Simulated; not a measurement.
Chalcopyrite AgAlSe2, treated with r²SCAN+SOC (PAW).

Settings: plane-wave cutoff 560 eV, 8×8×8 k mesh, Fermi–Dirac smearing 0.01 eV, PAW data made under PBE.

Cell (measured lattice):

```cif
data_Ag4Al4Se8
_chemical_formula_sum 'Al4 Ag4 Se8'
_space_group_name_H-M_alt 'I-42d'
_space_group_IT_number 122
_space_group_name_Hall 'I -4 2bw'
_cell_length_a 5.95000
_cell_length_b 5.95000
_cell_length_c 10.75000
_cell_angle_alpha 90.000
_cell_angle_beta 90.000
_cell_angle_gamma 90.000
loop_
_atom_site_label
_atom_site_type_symbol
_atom_site_symmetry_multiplicity
_atom_site_Wyckoff_symbol
_atom_site_fract_x
_atom_site_fract_y
_atom_site_fract_z
_atom_site_occupancy
Al1 Al 4 b 0.00000 0.00000 0.50000 1
Ag1 Ag 4 a 0.00000 0.00000 0.00000 1
Se1 Se 8 d 0.27991 0.25000 0.12500 1
```
(The calculation used a cell of 8 atoms; values per cell refer to that cell.)

Q: Give the computed band gap and smallest direct gap on the k points sampled.

A: 
- band gap: 1.75 eV
- smallest direct gap on the k points sampled: 1.75 eV

Measured, for comparison: band gap 2.55 eV (temperature not stated, no zero-point or thermal correction, direct or pseudo-direct at Γ; as tabulated in Ghosh et al. (2024), arXiv:2401.16805). Computed (rounded) less measured: band gap -0.80 eV.

Note: cell and atoms aren't relaxed at this level (largest force component 0.34 eV/Å, pressure 1.9 GPa).

The program is a quantum-chemistry and plane-wave code.
